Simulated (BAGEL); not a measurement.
# B3LYP/def2-SVP (density fitting with qzvpp-jkfit) run of C3H6O (propylene oxide)

Aim: the energy change on altering one bond length of C3H6O (propylene oxide) at B3LYP/def2-SVP (density fitting with qzvpp-jkfit), from 2 runs. 

The calculation is run with BAGEL 1.2.2.

2 further runs of the same task are left out: 1 that didn't finish, 1 set aside as unsound or not needed. Runs told in other sessions of the task aren't counted.

**Experimental background.**

NIST CCCBDB quotes, for the gas: dipole moment 2.01 D.

How close the calculation comes is told below.

## 1. The structure to begin with

C3H6O: 10 atoms, total charge 0, spin state singlet. SMILES: `CC1CO1`. The shape is that of a PBE0-D4/def2-TZVP optimisation.

Bond lengths: C1–C2 1.495 Å, C2–C3 1.459 Å, C2–O4 1.420 Å, C3–O4 1.418 Å, C1–H5 1.091 Å, C1–H6 1.093 Å, C1–H7 1.093 Å, C2–H8 1.090 Å, C3–H9 1.088 Å, C3–H10 1.087 Å. Some angles: C1–C2–C3 122.2°, C1–C2–O4 116.7°, C3–C2–O4 59.0°, C2–C3–O4 59.1°, C2–O4–C3 61.9°, C1–C2–H8 115.7°, C3–C2–H8 117.1°, O4–C2–H8 113.3°, C2–C1–H5 110.5°, C2–C1–H6 110.6°.

## 2. A single-point energy at B3LYP/def2-SVP (density fitting with qzvpp-jkfit)

File calc.json:

```json
{ "bagel" : [

{
  "title" : "molecule",
  "basis" : "svp",
  "df_basis" : "qzvpp-jkfit",
  "angstrom" : true,
  "geometry" : [
    { "atom" : "C", "xyz" : [    0.210800,    0.403200,   -1.162600 ] },
    { "atom" : "C", "xyz" : [    0.448800,   -0.233800,    0.169000 ] },
    { "atom" : "C", "xyz" : [   -0.546800,   -0.202400,    1.234900 ] },
    { "atom" : "O", "xyz" : [   -0.330600,   -1.380700,    0.475800 ] },
    { "atom" : "H", "xyz" : [   -0.858600,    0.462700,   -1.372600 ] },
    { "atom" : "H", "xyz" : [    0.629100,    1.412900,   -1.185300 ] },
    { "atom" : "H", "xyz" : [    0.685000,   -0.176600,   -1.958300 ] },
    { "atom" : "H", "xyz" : [    1.492600,   -0.328400,    0.468200 ] },
    { "atom" : "H", "xyz" : [   -1.496300,    0.297800,    1.056000 ] },
    { "atom" : "H", "xyz" : [   -0.234000,   -0.254600,    2.274900 ] }
  ]
},
{ "title" : "ks", "xc_func" : "b3lyp" },
{ "title" : "print", "file" : "orbitals.molden", "orbitals" : true }

]}
```

Command:

```console
BAGEL_NUM_THREADS=1 BAGEL calc.json > calc.out
```

Log:

```text
* using 1 threads per process

  ===============================================================
  ===============================================================

  *** Geometry ***

  { "atom" : "C", "xyz" : [      0.398354,      0.761938,     -2.196996 ] },
  { "atom" : "C", "xyz" : [      0.848109,     -0.441818,      0.319364 ] },
  { "atom" : "C", "xyz" : [     -1.033302,     -0.382481,      2.333623 ] },
  { "atom" : "O", "xyz" : [     -0.624743,     -2.609145,      0.899132 ] },
  { "atom" : "H", "xyz" : [     -1.622519,      0.874376,     -2.593838 ] },
  { "atom" : "H", "xyz" : [      1.188827,      2.669994,     -2.239892 ] },
  { "atom" : "H", "xyz" : [      1.294462,     -0.333726,     -3.700651 ] },
  { "atom" : "H", "xyz" : [      2.820605,     -0.620586,      0.884770 ] },
  { "atom" : "H", "xyz" : [     -2.827597,      0.562760,      1.995551 ] },
  { "atom" : "H", "xyz" : [     -0.442196,     -0.481124,      4.298938 ] },

  Number of auxiliary basis functions:      410

  Since a DF basis is specified, we compute 2- and 3-index integrals:
    o Being stored without compression. Storage requirement is 0.024 GB

  Number of basis functions:       86
  Number of electrons      :       32

    * METHOD: MOLECULE                             0.40

  *** Kohn-Sham DFT ***

    * Removing 19971 points whose weight is below 1.00e-10
    * Grid points: 129089

  === Nuclear Repulsion ===
   125.3914820886

       - DIIS with orbital gradients will be used.

  === KS iteration (b3lyp / svp) ===
      0       -157.41608458          0.14753366           0.94
      1       -127.91693012          0.17959578           0.56
      2       -151.09841610          0.17689818           0.67
      3       -182.11666183          0.09598745           0.54
      4       -191.36191285          0.05953222           0.52
      5       -192.74673060          0.02013283           0.53
      6       -192.86522301          0.01528491           0.50
      7       -192.91595346          0.01024177           0.52
      8       -192.95780432          0.00401222           0.51
      9       -192.96391720          0.00131762           0.50
     10       -192.96458247          0.00043997           0.49
     11       -192.96466071          0.00005416           0.50
     12       -192.96466171          0.00002734           0.52
     13       -192.96466193          0.00001725           0.51
     14       -192.96466205          0.00000307           0.49
     15       -192.96466205          0.00000193           0.49
     16       -192.96466205          0.00000010           0.52
     17       -192.96466205          0.00000002           0.49
     18       -192.96466205          0.00000001           0.51
     19       -192.96466205          0.00000000           0.49
    * SCF iteration converged.

    * Permanent dipole moment:
           (   -0.189087,    -0.734005,    -0.035539) a.u.

    * METHOD: KS                                  12.08

    * METHOD: PRINT                                0.02

  ===============================================================
```

Run time: 13 s. Hardware: 1 thread of Intel Xeon Platinum 8259CL at 2.50GHz (Skylake/Cascade Lake), shared host; peak memory 0.5 GiB.

## 3. The distorted shape

File input.json:

```json
{ "bagel" : [

{
  "title" : "molecule",
  "basis" : "svp",
  "df_basis" : "qzvpp-jkfit",
  "angstrom" : "true",
  "geometry" : [
    { "atom" : "C", "xyz" : [      -0.624233,       0.478879,      -1.401958 ] },
    { "atom" : "C", "xyz" : [      -0.386233,      -0.158121,      -0.070358 ] },
    { "atom" : "C", "xyz" : [      -1.381833,      -0.126721,       0.995542 ] },
    { "atom" : "O", "xyz" : [      -1.165633,      -1.305021,       0.236442 ] },
    { "atom" : "H", "xyz" : [      -1.693633,       0.538379,      -1.611958 ] },
    { "atom" : "H", "xyz" : [      -0.205933,       1.488579,      -1.424658 ] },
    { "atom" : "H", "xyz" : [      -0.150033,      -0.100921,      -2.197658 ] },
    { "atom" : "H", "xyz" : [       1.492600,      -0.328400,       0.468200 ] },
    { "atom" : "H", "xyz" : [      -2.331333,       0.373479,       0.816642 ] },
    { "atom" : "H", "xyz" : [      -1.069033,      -0.178921,       2.035542 ] }
  ]
},

{ "title" : "ks", "xc_func" : "b3lyp" },

{ "title" : "print", "file" : "orbitals.molden", "orbitals" : "true" }

]}
```

Command:

```console
BAGEL_NUM_THREADS=1 BAGEL input.json > input.out
```

Log:

```text
* using 1 threads per process

  ===============================================================
  ===============================================================

  *** Geometry ***

  { "atom" : "C", "xyz" : [     -1.179629,      0.904950,     -2.649317 ] },
  { "atom" : "C", "xyz" : [     -0.729875,     -0.298805,     -0.132957 ] },
  { "atom" : "C", "xyz" : [     -2.611286,     -0.239468,      1.881302 ] },
  { "atom" : "O", "xyz" : [     -2.202727,     -2.466132,      0.446811 ] },
  { "atom" : "H", "xyz" : [     -3.200503,      1.017389,     -3.046159 ] },
  { "atom" : "H", "xyz" : [     -0.389157,      2.813007,     -2.692213 ] },
  { "atom" : "H", "xyz" : [     -0.283521,     -0.190713,     -4.152972 ] },
  { "atom" : "H", "xyz" : [      2.820605,     -0.620586,      0.884770 ] },
  { "atom" : "H", "xyz" : [     -4.405581,      0.705773,      1.543230 ] },
  { "atom" : "H", "xyz" : [     -2.020180,     -0.338112,      3.846617 ] },

  Number of auxiliary basis functions:      410

  Since a DF basis is specified, we compute 2- and 3-index integrals:
    o Being stored without compression. Storage requirement is 0.024 GB

  Number of basis functions:       86
  Number of electrons      :       32

    * METHOD: MOLECULE                             0.41

  *** Kohn-Sham DFT ***

    * Removing 19063 points whose weight is below 1.00e-10
    * Grid points: 129997

  === Nuclear Repulsion ===
   122.6599001131

       - DIIS with orbital gradients will be used.

  === KS iteration (b3lyp / svp) ===
      0       -156.96088314          0.14543938           0.87
      1       -135.35165508          0.16381609           0.53
      2       -150.05868930          0.17402607           0.60
      3       -181.40692701          0.09416086           0.54
      4       -190.44206269          0.06508128           0.50
      5       -192.54998583          0.02298035           0.49
      6       -192.72118728          0.01494971           0.49
      7       -192.83447674          0.00535564           0.48
      8       -192.84721397          0.00096738           0.49
      9       -192.84753502          0.00044804           0.49
     10       -192.84760451          0.00020186           0.49
     11       -192.84762797          0.00007030           0.49
     12       -192.84763039          0.00001599           0.50
     13       -192.84763051          0.00000831           0.50
     14       -192.84763055          0.00000209           0.52
     15       -192.84763055          0.00000069           0.52
     16       -192.84763055          0.00000029           0.49
     17       -192.84763055          0.00000005           0.49
     18       -192.84763055          0.00000004           0.49
     19       -192.84763055          0.00000002           0.51
     20       -192.84763055          0.00000001           0.51
    * SCF iteration converged.

    * Permanent dipole moment:
           (    0.407883,    -0.734032,     0.113998) a.u.

    * METHOD: KS                                  12.24

    * METHOD: PRINT                                0.02

  ===============================================================
```

Run time: 13 s. Hardware: 1 thread of Intel Xeon Platinum 8259CL at 2.50GHz (Skylake/Cascade Lake), shared host; peak memory 0.5 GiB.

## 4. Summary of results

Level: B3LYP/def2-SVP (density fitting with qzvpp-jkfit).

```
                                                         quantity          value
                                        first shape: total energy  -192.96466 Eh
                                       first shape: dipole moment         1.93 D
                                         first shape: HOMO energy       -7.28 eV
                                         first shape: LUMO energy        1.84 eV
                                       first shape: HOMO–LUMO gap        9.12 eV
                                    distorted shape: total energy  -192.84763 Eh
                                   distorted shape: dipole moment         2.15 D
                                     distorted shape: HOMO energy       -7.07 eV
                                     distorted shape: LUMO energy       -1.78 eV
                                   distorted shape: HOMO–LUMO gap        5.29 eV
energy change with the C2–H8 bond stretched from 1.090 to 1.962 Å       3.185 eV
```

**Reading.** With the C2–H8 bond stretched from 1.090 to 1.962 Å the energy rises by 3.18 eV (73 kcal/mol). The first shape isn't relaxed at this level, so the change isn't measured from a minimum. A restricted reference can't describe the breaking bond well at this length. The measured dipole moment is 2.01 D (NIST CCCBDB); the computed value is 0.08 D (4 %) too low.
